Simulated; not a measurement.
**PH3+ (doublet): B97M-V, PBE0, B3LYP over a scan of the scale of all distances, 6-31G**

Aim: run PH3+ (doublet) with these functionals over a scan of the scale of all distances, and hold them against the top wave-function level at the same points.

Method: 6-31G, all electrons in the functionals; program: unnamed code, Gaussian basis.

Plan: B97M-V, PBE0, B3LYP, at 0.886; 1.000; 1.125; 1.279; 1.523; 1.782; 1.989; 2.396.

22 further runs of the same task are left out: 1 for a known fault of the program, 15 that didn't finish, 6 set aside as unsound or not needed.

## 1. The system

The geometry derives from a PBE0/def2-TZVP stationary point (not a proven minimum). All distances are scaled together.

4 atoms, charge 1, spin multiplicity 2.

Atoms are counted from 1 here; the program's logs count them from 0.

Bond lengths: P1–H2 1.405 Å, P1–H3 1.405 Å, P1–H4 1.405 Å. Angles: H2–P1–H3 113.3°, H2–P1–H4 113.3°, H3–P1–H4 113.3°.

No dispersion term is added; B97M-V holds VV10 nonlocal correlation. B3LYP takes the VWN-RPA correlation.

The geometry shown and the zero of energy belong to the point 1.000. The yardstick, FCI, and other wave-function levels (R restricted, U unrestricted, valence and pair active spaces) come from earlier runs.

## 2. B97M-V, 0.886

File in.yaml:

```yaml
crystal:
  periodic: [false, false, false]
  atoms:
    - {symbol: P, position_ang: [0.000070, -0.000040, -0.029186]}
    - {symbol: H, position_ang: [1.199690, 0.012852, 0.301838]}
    - {symbol: H, position_ang: [-0.611702, 1.033772, 0.296082]}
    - {symbol: H, position_ang: [-0.590152, -1.045406, 0.298956]}
basis:
  gaussian: {orbitals: 6-31G}
total_charge: 1
magnetization: {spin_polarized: true, initial_magnetization: 1}
hamiltonian: {xc: {name: B97M-V}}
```

Run with:

```console
> dft run in.yaml --threads 1 --pin off --events-out ev --progress --plain --max-ram 2393MiB
```

What it wrote (excerpt; [...] marks lines left out):

```text
Functional definition: B97M-V
  name "B97M-V"
  cite "Mardirossian & Head-Gordon, J. Chem. Phys. 142, 074111 (2015) doi:10.1063/1.4907719"
  cite "Becke, J. Chem. Phys. 107, 8554 (1997) doi:10.1063/1.475007"
  cite "Vydrov & Van Voorhis, J. Chem. Phys. 133, 244103 (2010) doi:10.1063/1.3521275"
  # Of w^i u^j: cxij and so on, Table III.
[...]
  gx(w, u) = cx00 + cx01*u + cx02*u^2 + (cx10 + cx11*u)*w
  gss(w, u) = css00 + css02*u^2 + css10*w + (css32*w^3 + css42*w^4)*u^2
  gos(w, u) = cos00 + cos01*u + cos03*u^3 + cos10*w + cos32*w^3*u^2
[...]
      + integral(e_c_pw_mod_opposite_spin*gos(b97_w_opposite, b97_u_opposite)) + vv10(b, c)
236 factors; integrals over basis functions are off by at most 1.5e-4 eV
[...]
mean field -9322.33429870 eV, -342.5894665722 hartree, gradient 4.9e-5 eV, S^2 0.752413; 0 other end points of the search recorded, 0 dependent functions left out
reference -9322.33433292 eV, -342.5894678298 hartree; 9, 8 occupied and 10, 11 virtual orbitals, 236 factors
Total energy: -9322.33433292 eV, -342.5894678298 hartree
```

It took 1.6 s on 1 thread of Arm Neoverse V1, shared host.

From the report: ⟨S²⟩ of the determinant 0.752 (pure doublet: 0.75).

## 3. B97M-V, 1.000

File in.yaml:

```yaml
crystal:
  periodic: [false, false, false]
  atoms:
    - {symbol: P, position_ang: [0.000079, -0.000045, -0.032941]}
    - {symbol: H, position_ang: [1.354052, 0.014506, 0.340675]}
    - {symbol: H, position_ang: [-0.690409, 1.166785, 0.334178]}
    - {symbol: H, position_ang: [-0.666085, -1.179917, 0.337423]}
basis:
  gaussian: {orbitals: 6-31G}
total_charge: 1
magnetization: {spin_polarized: true, initial_magnetization: 1}
hamiltonian: {xc: {name: B97M-V}}
```

The command is unchanged.

What it wrote (excerpt; [...] marks lines left out):

```text
Functional definition: B97M-V
  name "B97M-V"
  cite "Mardirossian & Head-Gordon, J. Chem. Phys. 142, 074111 (2015) doi:10.1063/1.4907719"
  cite "Becke, J. Chem. Phys. 107, 8554 (1997) doi:10.1063/1.475007"
  cite "Vydrov & Van Voorhis, J. Chem. Phys. 133, 244103 (2010) doi:10.1063/1.3521275"
  # Of w^i u^j: cxij and so on, Table III.
[...]
  gx(w, u) = cx00 + cx01*u + cx02*u^2 + (cx10 + cx11*u)*w
[...]
      + integral(e_c_pw_mod_opposite_spin*gos(b97_w_opposite, b97_u_opposite)) + vv10(b, c)
236 factors; integrals over basis functions are off by at most 2.3e-4 eV
[...]
mean field -9323.63466354 eV, -342.6372540987 hartree, gradient 7.3e-6 eV, S^2 0.752617; 0 other end points of the search recorded, 0 dependent functions left out
reference -9323.63469769 eV, -342.6372553536 hartree; 9, 8 occupied and 10, 11 virtual orbitals, 236 factors
Total energy: -9323.63469769 eV, -342.6372553536 hartree
```

Run time: 1.6 s. Hardware: 1 thread of Arm Neoverse V1, shared host.

From the report: ⟨S²⟩ of the determinant 0.753 (pure doublet: 0.75).

## 4. B97M-V, 1.125

File in.yaml:

```yaml
crystal:
  periodic: [false, false, false]
  atoms:
    - {symbol: P, position_ang: [0.000089, -0.000050, -0.037059]}
    - {symbol: H, position_ang: [1.523309, 0.016319, 0.383259]}
    - {symbol: H, position_ang: [-0.776710, 1.312633, 0.375950]}
    - {symbol: H, position_ang: [-0.749346, -1.327406, 0.379600]}
basis:
  gaussian: {orbitals: 6-31G}
total_charge: 1
magnetization: {spin_polarized: true, initial_magnetization: 1}
hamiltonian: {xc: {name: B97M-V}}
```

Launched as before.

What it wrote:

```text
Functional definition: B97M-V
  name "B97M-V"
  cite "Mardirossian & Head-Gordon, J. Chem. Phys. 142, 074111 (2015) doi:10.1063/1.4907719"
  cite "Becke, J. Chem. Phys. 107, 8554 (1997) doi:10.1063/1.475007"
  cite "Vydrov & Van Voorhis, J. Chem. Phys. 133, 244103 (2010) doi:10.1063/1.3521275"
  # Of w^i u^j: cxij and so on, Table III.
  parameter cx00 = 1.000
  parameter cx01 = 1.308
  parameter cx02 = 1.901
  parameter cx10 = 0.416
  parameter cx11 = 3.070
  parameter css00 = 1.000
  parameter css02 = -1.855
  parameter css10 = -5.668
  parameter css32 = -20.497
  parameter css42 = -20.364
  parameter cos00 = 1.000
  parameter cos01 = 1.573
  parameter cos03 = -6.298
  parameter cos10 = 2.535
  parameter cos32 = -6.427
  parameter b = 6.0
  parameter c = 0.01
  gx(w, u) = cx00 + cx01*u + cx02*u^2 + (cx10 + cx11*u)*w
  gss(w, u) = css00 + css02*u^2 + css10*w + (css32*w^3 + css42*w^4)*u^2
  gos(w, u) = cos00 + cos01*u + cos03*u^3 + cos10*w + cos32*w^3*u^2
  exchange = spin_sum(e_x_unif_s*gx(b97_w, b97_u_x))
  correlation = spin_sum(e_c_pw_mod_same_spin*gss(b97_w, b97_u_same))
      + integral(e_c_pw_mod_opposite_spin*gos(b97_w_opposite, b97_u_opposite)) + vv10(b, c)
236 factors; integrals over basis functions are off by at most 2.7e-4 eV
mean field evaluation 1: about -9322.2892 eV, gradient 9.7e0 eV
mean field evaluation 2: about -9322.2044 eV, gradient 1.0e1 eV
mean field evaluation 4: about -9323.0251 eV, gradient 5.8e-2 eV
mean field evaluation 8: about -9323.0165 eV, gradient 2.7e-3 eV
mean field -9323.01649477 eV, -342.6145368153 hartree, gradient 1.4e-5 eV, S^2 0.753153; 0 other end points of the search recorded, 0 dependent functions left out
reference -9323.01652905 eV, -342.6145380751 hartree; 9, 8 occupied and 10, 11 virtual orbitals, 236 factors
Total energy: -9323.01652905 eV, -342.6145380751 hartree
```

Wall time 1.7 s (1 thread of Arm Neoverse V1, shared host).

From the report: ⟨S²⟩ of the determinant 0.753 (pure doublet: 0.75).

From 1.000: +0.618 eV.

## 5. B97M-V, 1.279

File in.yaml:

```yaml
crystal:
  periodic: [false, false, false]
  atoms:
    - {symbol: P, position_ang: [0.000102, -0.000057, -0.042132]}
    - {symbol: H, position_ang: [1.731833, 0.018553, 0.435723]}
    - {symbol: H, position_ang: [-0.883033, 1.492318, 0.427413]}
    - {symbol: H, position_ang: [-0.851923, -1.509113, 0.431563]}
basis:
  gaussian: {orbitals: 6-31G}
total_charge: 1
magnetization: {spin_polarized: true, initial_magnetization: 1}
hamiltonian: {xc: {name: B97M-V}}
```

Same command.

What it wrote:

```text
Functional definition: B97M-V
  name "B97M-V"
  cite "Mardirossian & Head-Gordon, J. Chem. Phys. 142, 074111 (2015) doi:10.1063/1.4907719"
  cite "Becke, J. Chem. Phys. 107, 8554 (1997) doi:10.1063/1.475007"
  cite "Vydrov & Van Voorhis, J. Chem. Phys. 133, 244103 (2010) doi:10.1063/1.3521275"
  # Of w^i u^j: cxij and so on, Table III.
  parameter cx00 = 1.000
  parameter cx01 = 1.308
  parameter cx02 = 1.901
  parameter cx10 = 0.416
  parameter cx11 = 3.070
  parameter css00 = 1.000
  parameter css02 = -1.855
  parameter css10 = -5.668
  parameter css32 = -20.497
  parameter css42 = -20.364
  parameter cos00 = 1.000
  parameter cos01 = 1.573
  parameter cos03 = -6.298
  parameter cos10 = 2.535
  parameter cos32 = -6.427
  parameter b = 6.0
  parameter c = 0.01
  gx(w, u) = cx00 + cx01*u + cx02*u^2 + (cx10 + cx11*u)*w
  gss(w, u) = css00 + css02*u^2 + css10*w + (css32*w^3 + css42*w^4)*u^2
  gos(w, u) = cos00 + cos01*u + cos03*u^3 + cos10*w + cos32*w^3*u^2
  exchange = spin_sum(e_x_unif_s*gx(b97_w, b97_u_x))
  correlation = spin_sum(e_c_pw_mod_same_spin*gss(b97_w, b97_u_same))
      + integral(e_c_pw_mod_opposite_spin*gos(b97_w_opposite, b97_u_opposite)) + vv10(b, c)
236 factors; integrals over basis functions are off by at most 2.9e-4 eV
mean field evaluation 1: about -9319.9531 eV, gradient 1.2e1 eV
mean field evaluation 2: about -9318.2669 eV, gradient 1.8e1 eV
mean field evaluation 4: about -9321.1920 eV, gradient 7.6e-2 eV
mean field evaluation 8: about -9321.1826 eV, gradient 5.2e-3 eV
mean field -9321.18259743 eV, -342.5471423310 hartree, gradient 6.3e-5 eV, S^2 0.753223; 0 other end points of the search recorded, 0 dependent functions left out
reference -9321.18263206 eV, -342.5471436037 hartree; 9, 8 occupied and 10, 11 virtual orbitals, 236 factors
Total energy: -9321.18263206 eV, -342.5471436037 hartree
```

It took 1.8 s on 1 thread of Arm Neoverse V1, shared host.

From the report: ⟨S²⟩ of the determinant 0.753 (pure doublet: 0.75).

From 1.000: +2.452 eV.

## 6. B97M-V, 1.523

File in.yaml:

```yaml
crystal:
  periodic: [false, false, false]
  atoms:
    - {symbol: P, position_ang: [0.000121, -0.000068, -0.050169]}
    - {symbol: H, position_ang: [2.062221, 0.022093, 0.518848]}
    - {symbol: H, position_ang: [-1.051493, 1.777014, 0.508953]}
    - {symbol: H, position_ang: [-1.014448, -1.797013, 0.513894]}
basis:
  gaussian: {orbitals: 6-31G}
total_charge: 1
magnetization: {spin_polarized: true, initial_magnetization: 1}
hamiltonian: {xc: {name: B97M-V}}
```

The command is unchanged.

What it wrote:

```text
Functional definition: B97M-V
  name "B97M-V"
  cite "Mardirossian & Head-Gordon, J. Chem. Phys. 142, 074111 (2015) doi:10.1063/1.4907719"
  cite "Becke, J. Chem. Phys. 107, 8554 (1997) doi:10.1063/1.475007"
  cite "Vydrov & Van Voorhis, J. Chem. Phys. 133, 244103 (2010) doi:10.1063/1.3521275"
  # Of w^i u^j: cxij and so on, Table III.
  parameter cx00 = 1.000
  parameter cx01 = 1.308
  parameter cx02 = 1.901
  parameter cx10 = 0.416
  parameter cx11 = 3.070
  parameter css00 = 1.000
  parameter css02 = -1.855
  parameter css10 = -5.668
  parameter css32 = -20.497
  parameter css42 = -20.364
  parameter cos00 = 1.000
  parameter cos01 = 1.573
  parameter cos03 = -6.298
  parameter cos10 = 2.535
  parameter cos32 = -6.427
  parameter b = 6.0
  parameter c = 0.01
  gx(w, u) = cx00 + cx01*u + cx02*u^2 + (cx10 + cx11*u)*w
  gss(w, u) = css00 + css02*u^2 + css10*w + (css32*w^3 + css42*w^4)*u^2
  gos(w, u) = cos00 + cos01*u + cos03*u^3 + cos10*w + cos32*w^3*u^2
  exchange = spin_sum(e_x_unif_s*gx(b97_w, b97_u_x))
  correlation = spin_sum(e_c_pw_mod_same_spin*gss(b97_w, b97_u_same))
      + integral(e_c_pw_mod_opposite_spin*gos(b97_w_opposite, b97_u_opposite)) + vv10(b, c)
236 factors; integrals over basis functions are off by at most 2.0e-4 eV
mean field evaluation 1: about -9314.9672 eV, gradient 1.7e1 eV
mean field evaluation 2: about -9302.3101 eV, gradient 3.4e1 eV
mean field evaluation 4: about -9318.0621 eV, gradient 2.2e-1 eV
mean field evaluation 8: about -9318.0563 eV, gradient 9.3e-2 eV
mean field evaluation 16: about -9318.0567 eV, gradient 1.0e-4 eV
mean field -9318.05669063 eV, -342.4322673749 hartree, gradient 4.4e-5 eV, S^2 0.750495; 4 other end points of the search recorded, 0 dependent functions left out
reference -9318.05672656 eV, -342.4322686952 hartree; 9, 8 occupied and 10, 11 virtual orbitals, 236 factors
Total energy: -9318.05672656 eV, -342.4322686952 hartree
```

Wall time 2.6 s (1 thread of Arm Neoverse V1, shared host).

From the report: ⟨S²⟩ of the determinant 0.750 (pure doublet: 0.75).

From 1.000: +5.578 eV.

## 7. B97M-V, 1.782

File in.yaml:

```yaml
crystal:
  periodic: [false, false, false]
  atoms:
    - {symbol: P, position_ang: [0.000142, -0.000080, -0.058701]}
    - {symbol: H, position_ang: [2.412921, 0.025850, 0.607083]}
    - {symbol: H, position_ang: [-1.230309, 2.079211, 0.595505]}
    - {symbol: H, position_ang: [-1.186964, -2.102611, 0.601287]}
basis:
  gaussian: {orbitals: 6-31G}
total_charge: 1
magnetization: {spin_polarized: true, initial_magnetization: 1}
hamiltonian: {xc: {name: B97M-V}}
```

The command is unchanged.

What it wrote:

```text
Functional definition: B97M-V
  name "B97M-V"
  cite "Mardirossian & Head-Gordon, J. Chem. Phys. 142, 074111 (2015) doi:10.1063/1.4907719"
  cite "Becke, J. Chem. Phys. 107, 8554 (1997) doi:10.1063/1.475007"
  cite "Vydrov & Van Voorhis, J. Chem. Phys. 133, 244103 (2010) doi:10.1063/1.3521275"
  # Of w^i u^j: cxij and so on, Table III.
  parameter cx00 = 1.000
  parameter cx01 = 1.308
  parameter cx02 = 1.901
  parameter cx10 = 0.416
  parameter cx11 = 3.070
  parameter css00 = 1.000
  parameter css02 = -1.855
  parameter css10 = -5.668
  parameter css32 = -20.497
  parameter css42 = -20.364
  parameter cos00 = 1.000
  parameter cos01 = 1.573
  parameter cos03 = -6.298
  parameter cos10 = 2.535
  parameter cos32 = -6.427
  parameter b = 6.0
  parameter c = 0.01
  gx(w, u) = cx00 + cx01*u + cx02*u^2 + (cx10 + cx11*u)*w
  gss(w, u) = css00 + css02*u^2 + css10*w + (css32*w^3 + css42*w^4)*u^2
  gos(w, u) = cos00 + cos01*u + cos03*u^3 + cos10*w + cos32*w^3*u^2
  exchange = spin_sum(e_x_unif_s*gx(b97_w, b97_u_x))
  correlation = spin_sum(e_c_pw_mod_same_spin*gss(b97_w, b97_u_same))
      + integral(e_c_pw_mod_opposite_spin*gos(b97_w_opposite, b97_u_opposite)) + vv10(b, c)
236 factors; integrals over basis functions are off by at most 1.6e-4 eV
mean field evaluation 1: about -9307.4283 eV, gradient 2.6e1 eV
mean field evaluation 2: about -9274.9980 eV, gradient 4.6e1 eV
mean field evaluation 4: about -9315.3423 eV, gradient 6.5e-1 eV
mean field evaluation 8: about -9315.3417 eV, gradient 1.5e-1 eV
mean field evaluation 16: about -9315.5351 eV, gradient 2.2e-1 eV
mean field evaluation 32: about -9315.3195 eV, gradient 1.5e-1 eV
mean field evaluation 64: about -9315.5958 eV, gradient 8.0e-5 eV
mean field evaluation 96: about -9311.5594 eV, gradient 7.4e0 eV
mean field -9315.59579734 eV, -342.3418312147 hartree, gradient 5.3e-6 eV, S^2 1.646298; 8 other end points of the search recorded, 0 dependent functions left out
reference -9315.59583770 eV, -342.3418326978 hartree; 9, 8 occupied and 10, 11 virtual orbitals, 236 factors
Total energy: -9315.59583770 eV, -342.3418326978 hartree
```

Wall time 8.5 s (1 thread of Arm Neoverse V1, shared host).

From the report: ⟨S²⟩ of the determinant 1.646 (pure doublet: 0.75). The determinant is far from a pure spin state, so its energy mixes those of several spin states (harmless only where they are near-degenerate, as at dissociation).

From 1.000: +8.039 eV.

## 8. B97M-V, 1.989

File in.yaml:

```yaml
crystal:
  periodic: [false, false, false]
  atoms:
    - {symbol: P, position_ang: [0.000158, -0.000089, -0.065520]}
    - {symbol: H, position_ang: [2.693210, 0.028852, 0.677603]}
    - {symbol: H, position_ang: [-1.373224, 2.320735, 0.664680]}
    - {symbol: H, position_ang: [-1.324844, -2.346854, 0.671133]}
basis:
  gaussian: {orbitals: 6-31G}
total_charge: 1
magnetization: {spin_polarized: true, initial_magnetization: 1}
hamiltonian: {xc: {name: B97M-V}}
```

The command is unchanged.

What it wrote:

```text
Functional definition: B97M-V
  name "B97M-V"
  cite "Mardirossian & Head-Gordon, J. Chem. Phys. 142, 074111 (2015) doi:10.1063/1.4907719"
  cite "Becke, J. Chem. Phys. 107, 8554 (1997) doi:10.1063/1.475007"
  cite "Vydrov & Van Voorhis, J. Chem. Phys. 133, 244103 (2010) doi:10.1063/1.3521275"
  # Of w^i u^j: cxij and so on, Table III.
  parameter cx00 = 1.000
  parameter cx01 = 1.308
  parameter cx02 = 1.901
  parameter cx10 = 0.416
  parameter cx11 = 3.070
  parameter css00 = 1.000
  parameter css02 = -1.855
  parameter css10 = -5.668
  parameter css32 = -20.497
  parameter css42 = -20.364
  parameter cos00 = 1.000
  parameter cos01 = 1.573
  parameter cos03 = -6.298
  parameter cos10 = 2.535
  parameter cos32 = -6.427
  parameter b = 6.0
  parameter c = 0.01
  gx(w, u) = cx00 + cx01*u + cx02*u^2 + (cx10 + cx11*u)*w
  gss(w, u) = css00 + css02*u^2 + css10*w + (css32*w^3 + css42*w^4)*u^2
  gos(w, u) = cos00 + cos01*u + cos03*u^3 + cos10*w + cos32*w^3*u^2
  exchange = spin_sum(e_x_unif_s*gx(b97_w, b97_u_x))
  correlation = spin_sum(e_c_pw_mod_same_spin*gss(b97_w, b97_u_same))
      + integral(e_c_pw_mod_opposite_spin*gos(b97_w_opposite, b97_u_opposite)) + vv10(b, c)
236 factors; integrals over basis functions are off by at most 2.1e-4 eV
mean field evaluation 1: about -9299.8000 eV, gradient 3.1e1 eV
mean field evaluation 2: about -9253.5104 eV, gradient 4.4e1 eV
mean field evaluation 4: about -9311.6958 eV, gradient 1.4e1 eV
mean field evaluation 8: about -9313.8015 eV, gradient 3.5e0 eV
mean field evaluation 16: about -9313.6845 eV, gradient 6.7e0 eV
mean field evaluation 32: about -9314.0060 eV, gradient 2.4e0 eV
mean field evaluation 64: about -9313.8485 eV, gradient 2.7e0 eV
mean field evaluation 96: about -9314.5996 eV, gradient 4.7e-3 eV
mean field evaluation 128: about -9312.0091 eV, gradient 6.8e0 eV
mean field evaluation 160: about -9314.1806 eV, gradient 9.4e-1 eV
mean field -9314.79719725 eV, -342.3124832025 hartree, gradient 8.4e-6 eV, S^2 2.233053; 11 other end points of the search recorded, 0 dependent functions left out
reference -9314.79724078 eV, -342.3124848023 hartree; 9, 8 occupied and 10, 11 virtual orbitals, 236 factors
Total energy: -9314.79724078 eV, -342.3124848023 hartree
```

Wall time 14 s (1 thread of Arm Neoverse V1, shared host).

From the report: ⟨S²⟩ of the determinant 2.233 (pure doublet: 0.75). The determinant is far from a pure spin state, so its energy mixes those of several spin states (harmless only where they are near-degenerate, as at dissociation).

From 1.000: +8.837 eV.

## 9. B97M-V, 2.396

File in.yaml:

```yaml
crystal:
  periodic: [false, false, false]
  atoms:
    - {symbol: P, position_ang: [0.000190, -0.000107, -0.078927]}
    - {symbol: H, position_ang: [3.244309, 0.034756, 0.816257]}
    - {symbol: H, position_ang: [-1.654220, 2.795617, 0.800690]}
    - {symbol: H, position_ang: [-1.595940, -2.827080, 0.808464]}
basis:
  gaussian: {orbitals: 6-31G}
total_charge: 1
magnetization: {spin_polarized: true, initial_magnetization: 1}
hamiltonian: {xc: {name: B97M-V}}
```

Launched as before.

What it wrote:

```text
Functional definition: B97M-V
  name "B97M-V"
  cite "Mardirossian & Head-Gordon, J. Chem. Phys. 142, 074111 (2015) doi:10.1063/1.4907719"
  cite "Becke, J. Chem. Phys. 107, 8554 (1997) doi:10.1063/1.475007"
  cite "Vydrov & Van Voorhis, J. Chem. Phys. 133, 244103 (2010) doi:10.1063/1.3521275"
  # Of w^i u^j: cxij and so on, Table III.
  parameter cx00 = 1.000
  parameter cx01 = 1.308
  parameter cx02 = 1.901
  parameter cx10 = 0.416
  parameter cx11 = 3.070
  parameter css00 = 1.000
  parameter css02 = -1.855
  parameter css10 = -5.668
  parameter css32 = -20.497
  parameter css42 = -20.364
  parameter cos00 = 1.000
  parameter cos01 = 1.573
  parameter cos03 = -6.298
  parameter cos10 = 2.535
  parameter cos32 = -6.427
  parameter b = 6.0
  parameter c = 0.01
  gx(w, u) = cx00 + cx01*u + cx02*u^2 + (cx10 + cx11*u)*w
  gss(w, u) = css00 + css02*u^2 + css10*w + (css32*w^3 + css42*w^4)*u^2
  gos(w, u) = cos00 + cos01*u + cos03*u^3 + cos10*w + cos32*w^3*u^2
  exchange = spin_sum(e_x_unif_s*gx(b97_w, b97_u_x))
  correlation = spin_sum(e_c_pw_mod_same_spin*gss(b97_w, b97_u_same))
      + integral(e_c_pw_mod_opposite_spin*gos(b97_w_opposite, b97_u_opposite)) + vv10(b, c)
239 factors; integrals over basis functions are off by at most 2.1e-4 eV
mean field evaluation 1: about -9287.6597 eV, gradient 3.3e1 eV
mean field evaluation 2: about -9239.9719 eV, gradient 4.5e1 eV
mean field evaluation 4: about -9312.8141 eV, gradient 5.7e0 eV
mean field evaluation 8: about -9312.8140 eV, gradient 5.7e0 eV
mean field evaluation 16: about -9314.1987 eV, gradient 9.2e-2 eV
mean field evaluation 32: about -9313.2016 eV, gradient 3.1e0 eV
mean field evaluation 64: about -9314.1975 eV, gradient 2.5e-2 eV
mean field evaluation 96: about -9311.2280 eV, gradient 6.0e0 eV
mean field evaluation 128: about -9313.4639 eV, gradient 1.4e0 eV
mean field evaluation 160: about -9312.9400 eV, gradient 2.9e-4 eV
mean field evaluation 192: about -9313.5105 eV, gradient 1.8e0 eV
mean field evaluation 224: about -9314.0505 eV, gradient 3.1e-1 eV
mean field evaluation 256: about -9313.7530 eV, gradient 2.1e-2 eV
mean field evaluation 288: about -9313.5758 eV, gradient 8.6e-2 eV
mean field -9314.19775887 eV, -342.2904542485 hartree, gradient 6.5e-6 eV, S^2 2.579966; 11 other end points of the search recorded, 0 dependent functions left out
reference -9314.19780937 eV, -342.2904561042 hartree; 9, 8 occupied and 10, 11 virtual orbitals, 239 factors
Total energy: -9314.19780937 eV, -342.2904561042 hartree
```

Wall time 33 s (1 thread of Arm Neoverse V1, shared host).

From the report: ⟨S²⟩ of the determinant 2.580 (pure doublet: 0.75). The determinant is far from a pure spin state, so its energy mixes those of several spin states (harmless only where they are near-degenerate, as at dissociation).

From 1.000: +9.437 eV.

[end of part 1 of 3]
